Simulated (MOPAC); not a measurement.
A run for MOPAC: PM6 on C2H4 (SMILES C=C).

```
PM6 1SCF PRECISE CHARGE=0 THREADS=1
C2H4

C      0.65587892 1     0.01106795 1    -0.00144994 1
C     -0.66698897 1     0.04372339 1     0.08925288 1
H      1.20531864 1    -0.92255132 1     0.01977273 1
H      1.24178992 1     0.91583373 1    -0.11153000 1
H     -1.21719402 1     0.97657139 1     0.05709584 1
H     -1.25371187 1    -0.86180458 1     0.18833972 1
```

Output:

```
*******************************************************************************
 **                                                                           **
 **                              MOPAC v23.2.5                                **
 **                                                                           **
 *******************************************************************************
 ** MOPAC's Digital Object Identifier: https://doi.org/10.5281/zenodo.6511958 **
 **                                                                           **
 ** Please cite the open-source release paper for use of this MOPAC version:  **
 ** J. E. Moussa and J. J. P. Stewart (2026)                                  **
 ** MOPAC: An open-source semiempirical molecular orbital program             **
 ** J. Open Source Softw., 11(119), 8025, https://doi.org/10.21105/joss.08025 **
 *******************************************************************************

                              PM6 CALCULATION RESULTS

 *******************************************************************************
 *  PM6        - The PM6 Hamiltonian to be used
 *
 *
 *
 *                 CHARGE ON SYSTEM = 0
 *
 *
 *
 *  PRECISE    - TIGHTER CRITERIA TO BE USED
 *  1SCF       - DO 1 SCF AND THEN STOP
 *  THREADS=1  - MULTI-THREADING NOT USED
 *  T=         - A TIME OF 172800.0 SECONDS REQUESTED
 *  DUMP=N     - RESTART FILE WRITTEN EVERY 7200.0 SECONDS REQUESTED
 *******************************************************************************
PM6 1SCF PRECISE CHARGE=0 THREADS=1
 C2H4

   ATOM   CHEMICAL          X               Y               Z
  NUMBER   SYMBOL      (ANGSTROMS)     (ANGSTROMS)     (ANGSTROMS)

     1       C          0.65587892  *   0.01106795  *  -0.00144994  *
     2       C         -0.66698897  *   0.04372339  *   0.08925288  *
     3       H          1.20531864  *  -0.92255132  *   0.01977273  *
     4       H          1.24178992  *   0.91583373  *  -0.11153000  *
     5       H         -1.21719402  *   0.97657139  *   0.05709584  *
     6       H         -1.25371187  *  -0.86180458  *   0.18833972  *



          CARTESIAN COORDINATES

    NO.       ATOM           X           Y           Z

     1         C          0.6559      0.0111     -0.0014
     2         C         -0.6670      0.0437      0.0893
     3         H          1.2053     -0.9226      0.0198
     4         H          1.2418      0.9158     -0.1115
     5         H         -1.2172      0.9766      0.0571
     6         H         -1.2537     -0.8618      0.1883

 General Reference for PM6:
 "Optimization of Parameters for Semiempirical Methods V: Modification of NDDO Approximations
 and Application to 70 Elements", J. J. P. Stewart, J. Mol. Mod., 13, 1173-1213 (2007)
 URL: https://link.springer.com/article/10.1007/s00894-007-0233-4

           Empirical Formula: C2 H4  =     6 atoms



      MOLECULAR POINT GROUP   :   D2h


      RHF CALCULATION, NO. OF DOUBLY OCCUPIED LEVELS = 6


 -------------------------------------------------------------------------------
 PM6 1SCF PRECISE CHARGE=0 THREADS=1
 C2H4



     1SCF WAS SPECIFIED, SO BFGS WAS NOT USED
     SCF FIELD WAS ACHIEVED


                              PM6 CALCULATION
                                                       MOPAC v23.2.5 Linux




          FINAL HEAT OF FORMATION =         16.07278 KCAL/MOL =      67.24850 KJ/MOL


          COSMO AREA              =         71.38 SQUARE ANGSTROMS
          COSMO VOLUME            =         53.09 CUBIC ANGSTROMS

          IONIZATION POTENTIAL    =         10.681588 EV
          HOMO LUMO ENERGIES (EV) =        -10.682  1.159
          NO. OF FILLED LEVELS    =          6
          MOLECULAR WEIGHT        =         28.0536         POINT GROUP:  D2h

          MOLECULAR DIMENSIONS (Angstroms)

            Atom       Atom       Distance
            H     6    H     4     3.07855
            H     5    H     3     2.95270
            C     2    H     4     0.00553


          SCF CALCULATIONS        =          1





   ATOM   CHEMICAL          X               Y               Z
  NUMBER   SYMBOL      (ANGSTROMS)     (ANGSTROMS)     (ANGSTROMS)

     1       C          0.65587892  *   0.01106795  *  -0.00144994  *
     2       C         -0.66698897  *   0.04372339  *   0.08925288  *
     3       H          1.20531864  *  -0.92255132  *   0.01977273  *
     4       H          1.24178992  *   0.91583373  *  -0.11153000  *
     5       H         -1.21719402  *   0.97657139  *   0.05709584  *
     6       H         -1.25371187  *  -0.86180458  *   0.18833972  *

                             CARTESIAN COORDINATES

   1    C        0.655878920     0.011067950    -0.001449940
   2    C       -0.666988970     0.043723390     0.089252880
   3    H        1.205318640    -0.922551320     0.019772730
   4    H        1.241789920     0.915833730    -0.111530000
   5    H       -1.217194020     0.976571390     0.057095840
   6    H       -1.253711870    -0.861804580     0.188339720


           Empirical Formula: C2 H4  =     6 atoms



      MOLECULAR POINT GROUP   :   D2h


                  EIGENVALUES
 -26.93013 -20.41194 -16.19328 -14.27477 -12.13500 -10.68159   1.15860   5.52938
   5.64771   6.34078   6.41869   6.53256


              NET ATOMIC CHARGES AND DIPOLE CONTRIBUTIONS

  ATOM NO.   TYPE          CHARGE      No. of ELECS.   s-Pop       p-Pop
    1          C          -0.289211        4.2892     1.11945     3.16976
    2          C          -0.289214        4.2892     1.11945     3.16977
    3          H           0.144603        0.8554     0.85540
    4          H           0.144610        0.8554     0.85539
    5          H           0.144601        0.8554     0.85540
    6          H           0.144611        0.8554     0.85539
 DIPOLE           X         Y         Z       TOTAL
 POINT-CHG.    -0.001    -0.001    -0.015     0.015
 HYBRID        -0.000    -0.000    -0.004     0.004
 SUM           -0.001    -0.001    -0.019     0.019


          ATOMIC ORBITAL ELECTRON POPULATIONS

     Atom    s        px        py        pz
    1  C   1.11945   1.03770   1.13128   1.00078
    2  C   1.11945   1.03758   1.13129   1.00090
    3  H   0.85540
    4  H   0.85539
    5  H   0.85540
    6  H   0.85539

 **********************
 *                    *
 * JOB ENDED NORMALLY *
 *                    *
 **********************




 == MOPAC DONE ==
```

The run finished.

Cost: about 0.020 core-seconds (a rough figure).
